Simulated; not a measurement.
**CH₃NOS₂: one molecule under many settings**

How do the results and run time of CH₃NOS₂ respond when the settings are drawn wide?

Program: an electronic-structure code, Gaussian basis. Level of theory: the settings change from run to run. These are calculated values, not measurements.

## (1) The geometry

An earlier PBE0-D4/def2-TZVP relaxation fixed the geometry.

SMILES `NC1(O)SS1`, 8 atoms, charge 0, spin multiplicity 1.

Atoms are counted from 1 here; the program's logs count them from 0.

Bond lengths: N1–C2 1.411 Å, N1–H6 1.013 Å, N1–H7 1.010 Å, C2–O3 1.366 Å, C2–S4 1.813 Å, C2–S5 1.814 Å, O3–H8 0.966 Å, S4–S5 2.090 Å. Angles: C2–N1–H6 110.9°, C2–N1–H7 111.7°, H6–N1–H7 110.2°, N1–C2–O3 111.3°, N1–C2–S4 115.0°, N1–C2–S5 122.9°, O3–C2–S4 119.5°, O3–C2–S5 112.6°, S4–C2–S5 70.4°, C2–O3–H8 106.5°, C2–S4–S5 54.8°, C2–S5–S4 54.8°.

Coordinates:

```mol
CH3NOS2
  3D, bonds by distance, orders not assigned

  8  8  0  0  0  0  0  0  0  0999 V2000
    0.1774    0.5247    0.9003 N   0  0
   -0.0586   -0.1581   -0.3112 C   0  0
    0.0029   -1.5119   -0.1388 O   0  0
   -1.3644    0.5513   -1.3490 S   0  0
    0.6452    0.3759   -1.8950 S   0  0
    1.1149    0.3449    1.2404 H   0  0
    0.0249    1.5188    0.8050 H   0  0
   -0.4502   -1.7027    0.6923 H   0  0
  1  2  8  0
  2  3  8  0
  2  4  8  0
  4  5  8  0
  1  6  8  0
  1  7  8  0
  3  8  8  0
  2  5  8  0
M  END
```

## (2) B3LYP5/pcseg-2

Options: charge +1, multiplicity 2.

The input, in.yaml:

```yaml
crystal:
  periodic: [false, false, false]
  atoms:
    - {symbol: N, position_ang: [0.177427, 0.524662, 0.900274]}
    - {symbol: C, position_ang: [-0.058633, -0.158076, -0.311218]}
    - {symbol: O, position_ang: [0.002928, -1.511888, -0.138799]}
    - {symbol: S, position_ang: [-1.364408, 0.551277, -1.349014]}
    - {symbol: S, position_ang: [0.645181, 0.375929, -1.894976]}
    - {symbol: H, position_ang: [1.114946, 0.344909, 1.240438]}
    - {symbol: H, position_ang: [0.024883, 1.518839, 0.804971]}
    - {symbol: H, position_ang: [-0.450223, -1.702652, 0.692323]}
basis:
  gaussian: {orbitals: pcseg-2}
total_charge: 1
magnetization: {spin_polarized: true, initial_magnetization: 1}
hamiltonian: {xc: {name: B3LYP5}}
```

Started as:

```bash
$ dft run in.yaml --threads 2 --pin off --events-out ev --progress --plain --max-ram 4352MiB
```

Log:

```text
Functional definition: B3LYP5
  name "B3LYP5"
  cite "Stephens, Devlin, Chabalowski & Frisch, J. Phys. Chem. 98, 11623 (1994) doi:10.1021/j100096a001"
  cite "Becke, Phys. Rev. A 38, 3098 (1988) doi:10.1103/PhysRevA.38.3098"
  cite "Lee, Yang & Parr, Phys. Rev. B 37, 785 (1988) doi:10.1103/PhysRevB.37.785"
  cite "Vosko, Wilk & Nusair, Can. J. Phys. 58, 1200 (1980) doi:10.1139/p80-159"
  parameter a0 = 0.2
  parameter ax = 0.72
  parameter ac = 0.81
  exchange = (1 - a0 - ax)*slater_x + ax*b88_x + a0*exact_x
  correlation = (1 - ac)*vwn5_c + ac*lyp_c
1156 factors; their error is unknown
mean field evaluation 1: about -26260.8323 eV, gradient 7.5e1 eV
mean field evaluation 2: about -26089.3635 eV, gradient 1.7e2 eV
mean field evaluation 4: about -26282.0612 eV, gradient 1.3e1 eV
mean field evaluation 8: about -26282.7626 eV, gradient 4.6e-1 eV
mean field evaluation 16: about -26282.8556 eV, gradient 6.0e-3 eV
mean field -26282.85560068 eV, -965.8771281656 hartree, gradient 8.2e-5 eV, S^2 0.754671; 2 other end points of the search recorded, 0 dependent functions left out
reference -26282.85583141 eV, -965.8771366446 hartree; 28, 27 occupied and 172, 173 virtual orbitals, 1156 factors
Total energy: -26282.85583141 eV, -965.8771366446 hartree
```

Wall time 9 s (2 threads of Arm Neoverse V2, shared host); peak memory 0.63 GiB.

⟨S²⟩ 0.755.

## (3) HF/cc-pVTZ

This run has atoms shaken by 0.03 Å, density fitting with cc-pVTZ-jkfit, high accuracy.

The input, in.yaml:

```yaml
crystal:
  periodic: [false, false, false]
  atoms:
    - {symbol: N, position_ang: [0.169290, 0.488988, 0.950300]}
    - {symbol: C, position_ang: [0.003775, -0.146554, -0.306624]}
    - {symbol: O, position_ang: [0.005397, -1.531359, -0.174512]}
    - {symbol: S, position_ang: [-1.359294, 0.507950, -1.365721]}
    - {symbol: S, position_ang: [0.660447, 0.383226, -1.832593]}
    - {symbol: H, position_ang: [1.108579, 0.303378, 1.245354]}
    - {symbol: H, position_ang: [-0.017268, 1.587560, 0.836281]}
    - {symbol: H, position_ang: [-0.465453, -1.745114, 0.671358]}
basis:
  gaussian: {orbitals: cc-pVTZ, fitting: {mean_field: cc-pVTZ-jkfit}}
hamiltonian: {xc: {name: HF}}
accuracy: high
output: {forces: true}
```

The command is unchanged.

Log, shortened:

```text
Functional definition: HF
  name "HF"
  cite "Fock, Z. Phys. 61, 126 (1930) doi:10.1007/BF01340294"
  parent pbe
[...]
569 factors; integrals over basis functions are off by at most 7.1e-1 eV
[...]
mean field -26232.67081760 eV, -964.0328714037 hartree, gradient 2.6e-8 eV, S^2 0.000000; 0 other end points of the search recorded, 0 dependent functions left out
[...]
reference -26232.67081760 eV, -964.0328714037 hartree; 28, 28 occupied and 172, 172 virtual orbitals, 569 factors
Total energy: -26232.67081760 eV, -964.0328714037 hartree
Atom 0 at     0.169290     0.488988     0.950300 Å, force    -0.507648     3.672222    -0.952517 eV/Å
Atom 1 at     0.003775    -0.146554    -0.306624 Å, force    -1.574131    -1.649637     0.391244 eV/Å
Atom 2 at     0.005397    -1.531359    -0.174512 Å, force    -0.759029     0.655245     2.224685 eV/Å
Atom 3 at    -1.359294     0.507950    -1.365721 Å, force     0.111284     0.062420     0.266654 eV/Å
Atom 4 at     0.660447     0.383226    -1.832593 Å, force     0.669045     0.408290    -0.690058 eV/Å
Atom 5 at     1.108579     0.303378     1.245354 Å, force    -0.022510     0.438339     0.272697 eV/Å
Atom 6 at    -0.017268     1.587560     0.836281 Å, force     0.989727    -4.116504     0.552990 eV/Å
Atom 7 at    -0.465453    -1.745114     0.671358 Å, force     1.093261     0.529626    -2.065695 eV/Å
Dipole moment:     0.170886     0.169096     0.501885 e Å
```

Wall time 1.4 s (2 threads of Arm Neoverse V2, shared host).

Largest force 4.270 eV/Å, dipole 2.67 D.

## (4) RPBE/cc-pVTZ

The input, in.yaml:

```yaml
crystal:
  periodic: [false, false, false]
  atoms:
    - {symbol: N, position_ang: [0.177427, 0.524662, 0.900274]}
    - {symbol: C, position_ang: [-0.058633, -0.158076, -0.311218]}
    - {symbol: O, position_ang: [0.002928, -1.511888, -0.138799]}
    - {symbol: S, position_ang: [-1.364408, 0.551277, -1.349014]}
    - {symbol: S, position_ang: [0.645181, 0.375929, -1.894976]}
    - {symbol: H, position_ang: [1.114946, 0.344909, 1.240438]}
    - {symbol: H, position_ang: [0.024883, 1.518839, 0.804971]}
    - {symbol: H, position_ang: [-0.450223, -1.702652, 0.692323]}
basis:
  gaussian: {orbitals: cc-pVTZ}
hamiltonian: {xc: {name: RPBE}}
```

Same command.

Log:

```text
Functional definition: RPBE
  name "RPBE"
  cite "Hammer, Hansen & Nørskov, Phys. Rev. B 59, 7413 (1999) doi:10.1103/PhysRevB.59.7413"
  cite "Perdew, Burke & Ernzerhof, Phys. Rev. Lett. 77, 3865 (1996) doi:10.1103/PhysRevLett.77.3865"
  parameter kappa = 0.804
  parameter beta = 0.06672455060314922
  exchange = rpbe_x(kappa = kappa, mu = beta*pi^2/3)
  correlation = pbe_c(beta = beta)
1222 factors; their error is unknown
mean field evaluation 1: about -26283.6749 eV, gradient 7.4e1 eV
mean field evaluation 2: about -26199.8522 eV, gradient 1.7e2 eV
mean field evaluation 4: about -26293.2785 eV, gradient 1.5e1 eV
mean field evaluation 8: about -26293.7101 eV, gradient 4.0e-1 eV
mean field evaluation 16: about -26293.6644 eV, gradient 5.8e-4 eV
mean field -26293.66439202 eV, -966.2743439210 hartree, gradient 5.3e-5 eV, S^2 0.000000; 0 other end points of the search recorded, 0 dependent functions left out
reference -26293.66442558 eV, -966.2743451543 hartree; 28, 28 occupied and 172, 172 virtual orbitals, 1222 factors
Total energy: -26293.66442558 eV, -966.2743451543 hartree
```

Run time: 2.3 s. Hardware: 2 threads of Arm Neoverse V2, shared host.

## (5) rPW86-PBE/aug-cc-pVTZ

This run has coordinates scaled by 0.92, density fitting with def2-universal-jkfit, D3(BJ) with three-body dispersion.

The input, in.yaml:

```yaml
crystal:
  periodic: [false, false, false]
  atoms:
    - {symbol: N, position_ang: [0.163233, 0.482689, 0.828252]}
    - {symbol: C, position_ang: [-0.053942, -0.145429, -0.286321]}
    - {symbol: O, position_ang: [0.002694, -1.390937, -0.127695]}
    - {symbol: S, position_ang: [-1.255255, 0.507175, -1.241093]}
    - {symbol: S, position_ang: [0.593566, 0.345855, -1.743378]}
    - {symbol: H, position_ang: [1.025750, 0.317316, 1.141203]}
    - {symbol: H, position_ang: [0.022892, 1.397332, 0.740574]}
    - {symbol: H, position_ang: [-0.414205, -1.566440, 0.636937]}
basis:
  gaussian: {orbitals: aug-cc-pVTZ, fitting: {mean_field: def2-universal-jkfit}}
hamiltonian: {xc: {name: rPW86-PBE}, dispersion: d3bjatm}
```

The command is unchanged.

Log:

```text
Functional definition: rPW86-PBE
  name "rPW86-PBE"
  cite "Murray, Lee & Langreth, J. Chem. Theory Comput. 5, 2754 (2009) doi:10.1021/ct900365q"
  cite "Perdew, Burke & Ernzerhof, Phys. Rev. Lett. 77, 3865 (1996) doi:10.1103/PhysRevLett.77.3865"
  parent pbe
  exchange = rpw86_x
  correlation = pbe_c
539 factors; integrals over basis functions are off by at most 7.9e-1 eV
mean field evaluation 1: about -26303.1747 eV, gradient 1.0e2 eV
mean field evaluation 2: about -26113.1242 eV, gradient 2.6e2 eV
mean field evaluation 4: about -26319.7896 eV, gradient 2.8e1 eV
mean field evaluation 8: about -26321.4576 eV, gradient 3.8e-1 eV
mean field evaluation 16: about -26321.4574 eV, gradient 3.0e-4 eV
mean field -26321.45742561 eV, -967.2957190664 hartree, gradient 1.2e-5 eV, S^2 0.000000; 0 other end points of the search recorded, 0 dependent functions left out
reference -26321.45756226 eV, -967.2957240884 hartree; 28, 28 occupied and 279, 279 virtual orbitals, 539 factors
Total energy: -26321.68662999 eV, -967.3041421721 hartree
```

Wall time 10 s (2 threads of Arm Neoverse V2, shared host); peak memory 0.5 GiB.

## (6) HSE06/aug-cc-pVDZ

The input, in.yaml:

```yaml
crystal:
  periodic: [false, false, false]
  atoms:
    - {symbol: N, position_ang: [0.177427, 0.524662, 0.900274]}
    - {symbol: C, position_ang: [-0.058633, -0.158076, -0.311218]}
    - {symbol: O, position_ang: [0.002928, -1.511888, -0.138799]}
    - {symbol: S, position_ang: [-1.364408, 0.551277, -1.349014]}
    - {symbol: S, position_ang: [0.645181, 0.375929, -1.894976]}
    - {symbol: H, position_ang: [1.114946, 0.344909, 1.240438]}
    - {symbol: H, position_ang: [0.024883, 1.518839, 0.804971]}
    - {symbol: H, position_ang: [-0.450223, -1.702652, 0.692323]}
basis:
  gaussian: {orbitals: aug-cc-pVDZ}
hamiltonian: {xc: {name: HSE06}}
```

Launched as before.

Log, shortened:

```text
Functional definition: HSE06
  name "HSE06"
  cite "Heyd, Scuseria & Ernzerhof, J. Chem. Phys. 118, 8207 (2003) doi:10.1063/1.1564060"
  cite "Krukau, Vydrov, Izmaylov & Scuseria, J. Chem. Phys. 125, 224106 (2006) doi:10.1063/1.2404663"
  cite "Heyd & Scuseria, J. Chem. Phys. 120, 7274 (2004) doi:10.1063/1.1668634"
  cite "Ernzerhof & Perdew, J. Chem. Phys. 109, 3313 (1998) doi:10.1063/1.476928"
  cite "Perdew, Burke & Ernzerhof, Phys. Rev. Lett. 77, 3865 (1996) doi:10.1103/PhysRevLett.77.3865"
  parent pbe
[...]
  # The whole range is PBE's own exchange, as in plane waves. The composition of these papers is wPBEh.
[...]
1562 factors; their error is unknown
177 factors; integrals over basis functions are off by at most 7.2e-7 eV
[...]
mean field -26280.82673625 eV, -965.8025687729 hartree, gradient 7.0e-5 eV, S^2 0.000000; 0 other end points of the search recorded, 0 dependent functions left out
reference -26280.82680073 eV, -965.8025711425 hartree; 28, 28 occupied and 122, 122 virtual orbitals, 1562 factors
Total energy: -26280.82680073 eV, -965.8025711425 hartree
```

It took 3 s on 2 threads of Arm Neoverse V2, shared host.

## (7) revPBE0/6-31++G**

This run has multiplicity 3, restricted open-shell orbitals, relativity set to none, high accuracy.

in.yaml, as its differences from that of step 6:

```diff
@@ -12,3 +12,5 @@
 basis:
-  gaussian: {orbitals: aug-cc-pVDZ}
-hamiltonian: {xc: {name: HSE06}}
+  gaussian: {orbitals: "6-31++G**"}
+magnetization: {spin_polarized: false, initial_magnetization: 2}
+hamiltonian: {xc: {name: revPBE0}, pseudopotentials: {relativity: none}}
+accuracy: high
```

Launched as before.

Log, shortened:

```text
Functional definition: revPBE0
  name "revPBE0"
  cite "Zhang & Yang, Phys. Rev. Lett. 80, 890 (1998) doi:10.1103/PhysRevLett.80.890"
  cite "Adamo & Barone, J. Chem. Phys. 110, 6158 (1999) doi:10.1063/1.478522"
  cite "Perdew, Burke & Ernzerhof, Phys. Rev. Lett. 77, 3865 (1996) doi:10.1103/PhysRevLett.77.3865"
[...]
2531 factors; integrals over basis functions are off by at most 4.0e-9 eV
[...]
mean field -26284.42904716 eV, -965.9349512572 hartree, gradient 7.3e-8 eV, S^2 2.000000; 2 other end points of the search recorded, 0 dependent functions left out
reference -26284.42905236 eV, -965.9349514484 hartree; 29, 27 occupied and 92, 94 virtual orbitals, 2531 factors
Total energy: -26284.42905236 eV, -965.9349514484 hartree
```

Run time: 14 s. Hardware: 2 threads of Arm Neoverse V2, shared host; peak memory 0.72 GiB.

## (8) r2SCAN/x2c-TZVPPall

Set apart from the defaults: unrestricted orbitals, atoms shaken by 0.08 Å, relativity set to none.

The input, in.yaml:

```yaml
crystal:
  periodic: [false, false, false]
  atoms:
    - {symbol: N, position_ang: [0.393071, 0.511500, 0.816765]}
    - {symbol: C, position_ang: [0.067367, -0.169443, -0.408661]}
    - {symbol: O, position_ang: [-0.103556, -1.531980, -0.150947]}
    - {symbol: S, position_ang: [-1.527898, 0.705043, -1.471479]}
    - {symbol: S, position_ang: [0.807865, 0.352661, -1.933943]}
    - {symbol: H, position_ang: [1.058996, 0.388139, 1.263036]}
    - {symbol: H, position_ang: [-0.039980, 1.590007, 0.826259]}
    - {symbol: H, position_ang: [-0.622150, -1.726419, 0.697159]}
basis:
  gaussian: {orbitals: x2c-TZVPPall}
magnetization: {spin_polarized: true, initial_magnetization: 0}
hamiltonian: {xc: {name: r2SCAN}, pseudopotentials: {relativity: none}}
output: {forces: true}
```

Same command.

Log, shortened:

```text
Functional definition: r2SCAN
  name "r2SCAN"
  cite "Furness, Kaplan, Ning, Perdew & Sun, J. Phys. Chem. Lett. 11, 8208 (2020) doi:10.1021/acs.jpclett.0c02405"
  cite "Furness, Kaplan, Ning, Perdew & Sun, J. Phys. Chem. Lett. 11, 9248 (2020) doi:10.1021/acs.jpclett.0c03077"
  parent r2scan
[...]
1247 factors; their error is unknown
[...]
mean field -26279.12873460 eV, -965.7401683634 hartree, gradient 2.6e-6 eV, S^2 0.000000; 2 other end points of the search recorded, 0 dependent functions left out
[...]
reference -26279.12874531 eV, -965.7401687569 hartree; 28, 28 occupied and 191, 191 virtual orbitals, 1247 factors
WARN: the results are in doubt because the basis set is contracted for relativity, which is off
Total energy: -26279.12874531 eV, -965.7401687569 hartree
Atom 0 at     0.393071     0.511500     0.816765 Å, force   -17.751858     6.844659   -10.353341 eV/Å
Atom 1 at     0.067367    -0.169443    -0.408661 Å, force    -0.675819    -0.309612     2.232775 eV/Å
Atom 2 at    -0.103556    -1.531980    -0.150947 Å, force    -0.220851     0.234550     0.140856 eV/Å
Atom 3 at    -1.527898     0.705043    -1.471479 Å, force     3.515143    -0.729239     0.367834 eV/Å
Atom 4 at     0.807865     0.352661    -1.933943 Å, force    -2.523675    -0.137101     0.199812 eV/Å
Atom 5 at     1.058996     0.388139     1.263036 Å, force    14.561820    -3.023794     9.108508 eV/Å
Atom 6 at    -0.039980     1.590007     0.826259 Å, force     1.995083    -4.040106    -0.070096 eV/Å
Atom 7 at    -0.622150    -1.726419     0.697159 Å, force     1.100156     1.160643    -1.626348 eV/Å
Dipole moment:     0.164390     0.038303     0.649593 e Å
In doubt: the basis set is contracted for relativity, which is off
```

It took 18 s on 2 threads of Arm Neoverse V2, shared host.

Largest force 21.660 eV/Å, dipole 3.22 D, ⟨S²⟩ 0.000. 

## (9) LC-wPBE/def2-SVPD

The input, in.yaml:

```yaml
crystal:
  periodic: [false, false, false]
  atoms:
    - {symbol: N, position_ang: [0.177427, 0.524662, 0.900274]}
    - {symbol: C, position_ang: [-0.058633, -0.158076, -0.311218]}
    - {symbol: O, position_ang: [0.002928, -1.511888, -0.138799]}
    - {symbol: S, position_ang: [-1.364408, 0.551277, -1.349014]}
    - {symbol: S, position_ang: [0.645181, 0.375929, -1.894976]}
    - {symbol: H, position_ang: [1.114946, 0.344909, 1.240438]}
    - {symbol: H, position_ang: [0.024883, 1.518839, 0.804971]}
    - {symbol: H, position_ang: [-0.450223, -1.702652, 0.692323]}
basis:
  gaussian: {orbitals: def2-SVPD}
hamiltonian: {xc: {name: LC-wPBE}}
```

Launched as before.

Log, shortened:

```text
Functional definition: LC-wPBE
  name "LC-wPBE"
  cite "Vydrov & Scuseria, J. Chem. Phys. 125, 234109 (2006) doi:10.1063/1.2409292"
  cite "Heyd & Scuseria, J. Chem. Phys. 120, 7274 (2004) doi:10.1063/1.1668634"
  cite "Ernzerhof & Perdew, J. Chem. Phys. 109, 3313 (1998) doi:10.1063/1.476928"
  cite "Perdew, Burke & Ernzerhof, Phys. Rev. Lett. 77, 3865 (1996) doi:10.1103/PhysRevLett.77.3865"
  parent pbe
[...]
1261 factors; their error is unknown
567 factors; integrals over basis functions are off by at most 4.0e-5 eV
[...]
mean field -26274.11126099 eV, -965.5557796090 hartree, gradient 2.4e-5 eV, S^2 0.000000; 0 other end points of the search recorded, 0 dependent functions left out
reference -26274.11126099 eV, -965.5557796093 hartree; 28, 28 occupied and 113, 113 virtual orbitals, 1261 factors
Total energy: -26274.11126099 eV, -965.5557796093 hartree
```

It took 2.5 s on 2 threads of Arm Neoverse V2, shared host.

## (10) RPA/6-31G*

Set apart from the defaults: the search for lower states set to full.

in.yaml, as its differences from that of step 9:

```diff
@@ -12,3 +12,5 @@
 basis:
-  gaussian: {orbitals: def2-SVPD}
-hamiltonian: {xc: {name: LC-wPBE}}
+  gaussian: {orbitals: "6-31G*"}
+hamiltonian: {xc: {name: HF}}
+correlation: {method: rpa}
+scf: {lower_state_search: full}
```

The command is unchanged.

Log:

```text
Functional definition: HF
  name "HF"
  cite "Fock, Z. Phys. 61, 126 (1930) doi:10.1007/BF01340294"
  parent pbe
  exchange = exact_x
  correlation = 0
838 factors; integrals over basis functions are off by at most 1.6e-3 eV
mean field evaluation 1: about -26225.6964 eV, gradient 3.7e1 eV
mean field evaluation 2: about -26225.8085 eV, gradient 3.7e1 eV
mean field evaluation 4: about -26228.9219 eV, gradient 3.5e0 eV
mean field evaluation 8: about -26228.9754 eV, gradient 1.6e-1 eV
mean field -26228.97571157 eV, -963.8970787621 hartree, gradient 6.6e-6 eV, S^2 0.000000; 0 other end points of the search recorded, 0 dependent functions left out
13 core orbitals not correlated: weight in the atoms' cores, before any rotation towards them, 1.000 or more for the frozen orbitals, at most 0.000 for the correlated occupied ones
reference -26228.97571157 eV, -963.8970787621 hartree; 15, 15 occupied and 61, 61 virtual orbitals, 838 factors
Total energy: -26250.35400278 eV, -964.6827164732 hartree
```

Run time: 0.75 s. Hardware: 2 threads of Arm Neoverse V2, shared host.

## (11) All runs side by side

```
                level  charge  multiplicity  geometry  functions  energy (eV)    time
       B3LYP5/pcseg-2       1             2   relaxed        200   -26282.856     9 s
           HF/cc-pVTZ       0             1    shaken        200   -26232.671   1.4 s
         RPBE/cc-pVTZ       0             1   relaxed        200   -26293.664   2.3 s
rPW86-PBE/aug-cc-pVTZ       0             1    scaled        307   -26321.687    10 s
    HSE06/aug-cc-pVDZ       0             1   relaxed        150   -26280.827     3 s
    revPBE0/6-31++G**       0             3   relaxed        116   -26284.429    14 s
  r2SCAN/x2c-TZVPPall       0             1    shaken        219   -26279.129    18 s
    LC-wPBE/def2-SVPD       0             1   relaxed        141   -26274.111   2.5 s
           RPA/6-31G*       0             1   relaxed         84   -26250.354  0.75 s
```

## (12) What came out

| quantity | value |
| --- | --- |
| runs | 9 |
| quickest | RPA/6-31G*, 0.75 s |
| slowest | r2SCAN/x2c-TZVPPall, 18 s |
| spread of total energies, same state and geometry | 43.3 eV |

What this shows: r2SCAN/x2c-TZVPPall took 23 times as long as RPA/6-31G*. Total energies of the same state differ by 43 eV between levels, so only differences within one level mean anything.
